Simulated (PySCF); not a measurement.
# C₂H₄: NMR shifts, electronic excitations and K edges in gas and solvents

Aim: compute the NMR shifts, electronic excitations and K edges of C₂H₄ (`C=C`), and see what a dielectric continuum does where one was used.

Programs: PySCF 2.14.0, with density-fitted response routines of our own. Each step states its level of theory. These are calculated values for one molecule, in the gas phase or a continuum, unless marked as measured. Atoms are numbered from 0 throughout.

**The experiment to reproduce.**

Fulmer et al., Organometallics 2010, 29, 2176 reports, for a solution: 13C shift of C0, C1 in CDCl3 against TMS 123.13 ppm; 1H shift of H2, H3, H4, H5 in CDCl3 against TMS 5.4 ppm.

From NIST CCCBDB Release 22 (SRD 101), experimental dipoles, for the gas: dipole moment 0 D.

From NIST CCCBDB Release 22 (SRD 101), experimental polarizabilities, for the gas: polarisability 4.188 Å³.

Loos, Scemama, Blondel, Garniron, Caffarel, Jacquemin (2018), arXiv:1807.02045, literature column reports, for the gas: excitation to 3B 1u(pi->pi*) 4.36 eV; excitation to 3B 3u(pi->3s) 6.98 eV; excitation to 1B 3u(pi->3s) 7.11 eV; excitation to 1B 1u(pi->pi*) 7.6 eV; excitation to 3B 1g(pi->3p) 7.79 eV; excitation to 1B 1g(pi->3p) 7.8 eV.

The results are compared with them further down.

**1. The starting structure**

6 atoms, charge 0, multiplicity 1; geometry from: GFN2-xTB. The atoms were then displaced at random by about 0.01 Å, so the start is not that level's minimum.

Bonds of the start (Å): C0–C1 1.34, C0–H2 1.09, C0–H3 1.07, C1–H4 1.07, C1–H5 1.07.

**2. Relaxing the molecule at PBE0-D3(BJ)/def2-SVP**

Job settings and geometry (Å):

```
{"job": {"xc": "PBE0", "basis": "def2-SVP", "d3": "d3bj", "grid": 1, "shake": 0.01, "kind": "geom"}, "charge": 0, "multiplicity": 1}
C      0.664170     0.107000    -0.044140
C     -0.648360    -0.136790     0.039090
H      0.997490     1.140800    -0.085630
H      1.419140    -0.645350    -0.101300
H     -1.386850     0.641840     0.079680
H     -1.021430    -1.137530     0.067630
```

Run with:

```
OMP_NUM_THREADS=1 python probes_run.py task.json out
```

One launch serves the whole session: the jobs run in the order shown.

What it wrote:

```text
step   0  E = -78.42565093  max force = 0.025508
step   1  E = -78.42725441  max force = 0.008587
step   2  E = -78.42739394  max force = 0.001946
step   3  E = -78.42741462  max force = 0.001542
step   4  E = -78.42742874  max force = 0.000300
optimisation converged
```

It took 2.6 s on 1 thread of Arm Neoverse V1, shared host; peak memory 0.26 GiB.

Relaxation path:

```csv
step,energy from step 0 (eV),largest force component (eV/Å)
0,0.0000,1.3117
1,-0.0436,0.4416
2,-0.0474,0.1001
3,-0.0480,0.0793
4,-0.0484,0.0154
```

Close pairs (by a distance rule), those that changed most:

```csv
bond,before (Å),after (Å),change (Å)
C0–H3,1.067,1.094,+0.027
C1–H5,1.068,1.094,+0.026
C1–H4,1.074,1.094,+0.020
C0–H2,1.087,1.094,+0.007
C0–C1,1.338,1.330,-0.007
```

The final coordinates are the input of the step that follows.

```csv
at the end point,value
point group (found at 0.08 Å tolerance),D2h
"rotational constants (GHz, main isotopes)","144.5, 30.052, 24.879"
dipole moment (D),0.00
```

**3. NMR shieldings: PBE0/pcSseg-1 in chloroform**

Job settings and geometry (Å):

```
{"job": {"kind": "nmr", "xc": "PBE0", "basis": "pcSseg-1", "solvent": "chloroform", "pop": true}, "charge": 0, "multiplicity": 1}
C      0.629259     0.143584    -0.187151
C     -0.631490    -0.164522     0.105212
H      0.956508     1.183199    -0.285447
H      1.389980    -0.627686    -0.342346
H     -1.390413     0.608639     0.259868
H     -0.962775    -1.202996     0.202340
```

Level: GIAO PBE0/pcSseg-1 NMR shielding, non-relativistic, IEF-PCM chloroform.

What it wrote:

```text
coarse grid: 4656 points
cycle   1  E = -78.4454416624  dE = -1.164e-02  |g| = 2.451e-01  |ddm| = 1.938e+00
cycle   2  E = -78.4465903475  dE = -1.149e-03  |g| = 2.430e-01  |ddm| = 3.493e-01
cycle   3  E = -78.4623389376  dE = -1.575e-02  |g| = 3.514e-03  |ddm| = 1.739e-01
cycle   4  E = -78.4623438464  dE = -4.909e-06  |g| = 6.735e-04  |ddm| = 5.256e-03
final grid: 43904 points
cycle   5  E = -78.4748749962  dE = -7.667e-06  |g| = 4.410e-03  |ddm| = 1.044e-02
cycle   6  E = -78.4748751221  dE = -1.259e-07  |g| = 4.403e-03  |ddm| = 6.157e-03
cycle   7  E = -78.4748802361  dE = -5.114e-06  |g| = 5.181e-05  |ddm| = 3.028e-03
cycle   8  E = -78.4748802365  dE = -4.182e-10  |g| = 2.718e-05  |ddm| = 5.502e-05
converged SCF energy = -78.4748802365

GIAO shielding tensors (ppm)
atom      isotropic    diamagn.    paramagn.     s11        s22        s33       span
  0 C       51.797     255.924    -204.127    -73.639     60.683    168.348    241.987
  1 C       51.772     255.935    -204.163    -73.634     60.600    168.349    241.983
  2 H       25.410      30.220      -4.810     22.605     25.289     28.336      5.731
  3 H       25.404      30.182      -4.779     22.605     25.301     28.306      5.701
  4 H       25.407      30.227      -4.820     22.609     25.292     28.320      5.710
  5 H       25.409      30.195      -4.786     22.611     25.301     28.317      5.706
```

It took 1.7 s on 1 thread of Arm Neoverse V1, shared host; peak memory 0.3 GiB.

The references, computed at this level on geometries of the same kind, shield at (ppm): 1H TMS 31.25, 13C TMS 185.2. Their shielding less the atom's gives the shift. The references are single molecules in the same continuum. Atoms listed in one row are averaged.

```csv
atoms,environment,σ (ppm),δ (ppm),measured
"C0, C1",terminal =CH2 carbon,51.8,133.4,123.1
"H2, H3, H4, H5",hydrogen on a terminal =CH2 carbon,25.41,5.84,5.40
```

Measured values: solution, CDCl3, 298 K; Fulmer et al., Organometallics 2010, 29, 2176, against TMS.

Charges from the same density, by scheme (e):

```csv
atoms,Mulliken,IAO,Hirshfeld,ESP fit
"C0, C1",-0.27,-0.30,-0.10,-0.36
```

Mayer bond orders: C0–C1 2.03.

**4. Shielding tensors: PBE0/pcSseg-1 in methanol**

Job settings and geometry (Å):

```
{"job": {"kind": "nmr", "xc": "PBE0", "basis": "pcSseg-1", "solvent": "methanol", "pop": false}, "charge": 0, "multiplicity": 1}
C      0.629259     0.143584    -0.187151
C     -0.631490    -0.164522     0.105212
H      0.956508     1.183199    -0.285447
H      1.389980    -0.627686    -0.342346
H     -1.390413     0.608639     0.259868
H     -0.962775    -1.202996     0.202340
```

Level: GIAO PBE0/pcSseg-1 NMR shielding, non-relativistic, IEF-PCM methanol.

What it wrote:

```text
coarse grid: 4656 points
cycle   1  E = -78.4462320668  dE = -1.239e-02  |g| = 2.434e-01  |ddm| = 1.938e+00
cycle   2  E = -78.4476151974  dE = -1.383e-03  |g| = 2.396e-01  |ddm| = 3.423e-01
cycle   3  E = -78.4629137877  dE = -1.530e-02  |g| = 3.647e-03  |ddm| = 1.698e-01
cycle   4  E = -78.4629192637  dE = -5.476e-06  |g| = 6.790e-04  |ddm| = 5.772e-03
final grid: 43904 points
cycle   5  E = -78.4754453278  dE = -7.716e-06  |g| = 4.395e-03  |ddm| = 1.045e-02
cycle   6  E = -78.4754455166  dE = -1.887e-07  |g| = 4.362e-03  |ddm| = 6.075e-03
cycle   7  E = -78.4754505354  dE = -5.019e-06  |g| = 5.007e-05  |ddm| = 2.973e-03
cycle   8  E = -78.4754505358  dE = -4.158e-10  |g| = 2.436e-05  |ddm| = 5.347e-05
converged SCF energy = -78.4754505358

GIAO shielding tensors (ppm)
atom      isotropic    diamagn.    paramagn.     s11        s22        s33       span
  0 C       51.525     256.046    -204.521    -74.011     59.857    168.729    242.741
  1 C       51.499     256.056    -204.558    -74.007     59.774    168.729    242.736
  2 H       25.361      30.190      -4.829     22.563     25.240     28.279      5.715
  3 H       25.354      30.152      -4.798     22.563     25.251     28.248      5.685
  4 H       25.357      30.196      -4.839     22.567     25.243     28.262      5.695
  5 H       25.360      30.165      -4.805     22.569     25.252     28.259      5.690
```

Run time: 1 s. Hardware: 1 thread of Arm Neoverse V1, shared host; peak memory 0.3 GiB.

This run: δ C0 134.0, H2 5.88 ppm (means over like atoms).

**5. NMR shieldings: PBE0/pcSseg-1 in tetrahydrofuran**

Job settings and geometry (Å):

```
{"job": {"kind": "nmr", "xc": "PBE0", "basis": "pcSseg-1", "solvent": "tetrahydrofuran", "pop": false}, "charge": 0, "multiplicity": 1}
C      0.629259     0.143584    -0.187151
C     -0.631490    -0.164522     0.105212
H      0.956508     1.183199    -0.285447
H      1.389980    -0.627686    -0.342346
H     -1.390413     0.608639     0.259868
H     -0.962775    -1.202996     0.202340
```

With the program's defaults for keys left out, this is: GIAO PBE0/pcSseg-1 NMR shielding, non-relativistic, IEF-PCM tetrahydrofuran.

What it wrote:

```text
coarse grid: 4656 points
cycle   1  E = -78.4457592333  dE = -1.194e-02  |g| = 2.444e-01  |ddm| = 1.938e+00
cycle   2  E = -78.4470033316  dE = -1.244e-03  |g| = 2.416e-01  |ddm| = 3.463e-01
cycle   3  E = -78.4625678095  dE = -1.556e-02  |g| = 3.564e-03  |ddm| = 1.722e-01
cycle   4  E = -78.4625729276  dE = -5.118e-06  |g| = 6.754e-04  |ddm| = 5.448e-03
final grid: 43904 points
cycle   5  E = -78.4751020557  dE = -7.686e-06  |g| = 4.404e-03  |ddm| = 1.044e-02
cycle   6  E = -78.4751022073  dE = -1.516e-07  |g| = 4.386e-03  |ddm| = 6.123e-03
cycle   7  E = -78.4751072820  dE = -5.075e-06  |g| = 5.107e-05  |ddm| = 3.005e-03
cycle   8  E = -78.4751072825  dE = -4.181e-10  |g| = 2.598e-05  |ddm| = 5.425e-05
converged SCF energy = -78.4751072825

GIAO shielding tensors (ppm)
atom      isotropic    diamagn.    paramagn.     s11        s22        s33       span
  0 C       51.690     255.973    -204.283    -73.786     60.356    168.501    242.287
  1 C       51.664     255.983    -204.319    -73.782     60.274    168.501    242.283
  2 H       25.390      30.208      -4.818     22.589     25.269     28.313      5.725
  3 H       25.384      30.170      -4.786     22.588     25.281     28.283      5.694
  4 H       25.387      30.214      -4.827     22.593     25.273     28.297      5.704
  5 H       25.390      30.183      -4.793     22.594     25.281     28.294      5.700
```

Wall time 1 s (1 thread of Arm Neoverse V1, shared host); peak memory 0.3 GiB.

This run: δ C0 133.6, H2 5.86 ppm (means over like atoms).

**6. Shielding tensors: WP04/pcSseg-1 in chloroform**

Job settings and geometry (Å):

```
{"job": {"kind": "nmr", "xc": "WP04", "basis": "pcSseg-1", "solvent": "chloroform", "pop": false}, "charge": 0, "multiplicity": 1}
C      0.629259     0.143584    -0.187151
C     -0.631490    -0.164522     0.105212
H      0.956508     1.183199    -0.285447
H      1.389980    -0.627686    -0.342346
H     -1.390413     0.608639     0.259868
H     -0.962775    -1.202996     0.202340
```

Method: GIAO WP04/pcSseg-1 NMR shielding, non-relativistic, IEF-PCM chloroform.

What it wrote:

```text
coarse grid: 4656 points
cycle   1  E = -80.6179334320  dE = -2.806e-02  |g| = 4.064e-01  |ddm| = 2.016e+00
cycle   2  E = -80.6072720754  dE =  1.066e-02  |g| = 4.530e-01  |ddm| = 6.079e-01
cycle   3  E = -80.6633783236  dE = -5.611e-02  |g| = 4.171e-03  |ddm| = 3.299e-01
cycle   4  E = -80.6633830930  dE = -4.769e-06  |g| = 9.574e-04  |ddm| = 3.882e-03
final grid: 43904 points
cycle   5  E = -80.6825111666  dE = -1.499e-05  |g| = 4.402e-03  |ddm| = 1.339e-02
cycle   6  E = -80.6825101844  dE =  9.821e-07  |g| = 4.814e-03  |ddm| = 6.319e-03
cycle   7  E = -80.6825163612  dE = -6.177e-06  |g| = 1.348e-04  |ddm| = 3.347e-03
cycle   8  E = -80.6825163635  dE = -2.329e-09  |g| = 7.861e-05  |ddm| = 1.273e-04
cycle   9  E = -80.6825163648  dE = -1.240e-09  |g| = 3.805e-05  |ddm| = 7.145e-05
cycle  10  E = -80.6825163651  dE = -3.770e-10  |g| = 4.537e-07  |ddm| = 2.437e-05
converged SCF energy = -80.6825163651

GIAO shielding tensors (ppm)
atom      isotropic    diamagn.    paramagn.     s11        s22        s33       span
  0 C       42.687     256.402    -213.715    -81.576     53.615    156.023    237.599
  1 C       42.659     256.414    -213.755    -81.572     53.530    156.019    237.591
  2 H       26.083      30.707      -4.624     23.458     25.922     28.869      5.410
  3 H       26.076      30.663      -4.587     23.456     25.932     28.840      5.384
  4 H       26.080      30.714      -4.634     23.461     25.925     28.854      5.393
  5 H       26.082      30.677      -4.595     23.463     25.932     28.850      5.388
```

It took 1.1 s on 1 thread of Arm Neoverse V1, shared host; peak memory 0.31 GiB.

Key values: δ C0 130.4, H2 5.47 ppm (means over like atoms).

**7. Nuclear shieldings: wB97X-D/pcSseg-1 in chloroform**

Job settings and geometry (Å):

```
{"job": {"kind": "nmr", "xc": "wB97X-D", "basis": "pcSseg-1", "solvent": "chloroform", "pop": false}, "charge": 0, "multiplicity": 1}
C      0.629259     0.143584    -0.187151
C     -0.631490    -0.164522     0.105212
H      0.956508     1.183199    -0.285447
H      1.389980    -0.627686    -0.342346
H     -1.390413     0.608639     0.259868
H     -0.962775    -1.202996     0.202340
```

Level: GIAO wB97X-D/pcSseg-1 NMR shielding, non-relativistic, IEF-PCM chloroform.

What it wrote:

```text
coarse grid: 4656 points
cycle   1  E = -78.5280592631  dE =  8.267e-03  |g| = 1.646e-01  |ddm| = 1.921e+00
cycle   2  E = -78.5341139733  dE = -6.055e-03  |g| = 9.525e-02  |ddm| = 1.895e-01
cycle   3  E = -78.5363946644  dE = -2.281e-03  |g| = 1.195e-02  |ddm| = 6.699e-02
cycle   4  E = -78.5364545219  dE = -5.986e-05  |g| = 1.430e-03  |ddm| = 1.691e-02
cycle   5  E = -78.5364558242  dE = -1.302e-06  |g| = 3.341e-04  |ddm| = 2.820e-03
final grid: 43904 points
cycle   6  E = -78.5505928862  dE = -4.812e-05  |g| = 1.549e-03  |ddm| = 1.979e-02
cycle   7  E = -78.5505935878  dE = -7.016e-07  |g| = 3.110e-04  |ddm| = 3.806e-03
cycle   8  E = -78.5505936238  dE = -3.599e-08  |g| = 1.923e-04  |ddm| = 9.763e-04
cycle   9  E = -78.5505936332  dE = -9.425e-09  |g| = 1.610e-05  |ddm| = 2.005e-04
cycle  10  E = -78.5505936334  dE = -1.999e-10  |g| = 3.518e-06  |ddm| = 7.117e-05
converged SCF energy = -78.5505936334

GIAO shielding tensors (ppm)
atom      isotropic    diamagn.    paramagn.     s11        s22        s33       span
  0 C       51.269     256.041    -204.772    -76.539     61.716    168.632    245.171
  1 C       51.244     256.052    -204.808    -76.535     61.640    168.627    245.162
  2 H       25.534      30.348      -4.814     22.680     25.417     28.504      5.824
  3 H       25.526      30.307      -4.781     22.679     25.426     28.473      5.794
  4 H       25.529      30.352      -4.823     22.683     25.418     28.487      5.803
  5 H       25.533      30.321      -4.789     22.686     25.428     28.485      5.799
```

Run time: 1.3 s. Hardware: 1 thread of Arm Neoverse V1, shared host; peak memory 0.31 GiB.

Key values: δ C0 134.0, H2 5.83 ppm (means over like atoms).

[end of part 1 of 2]
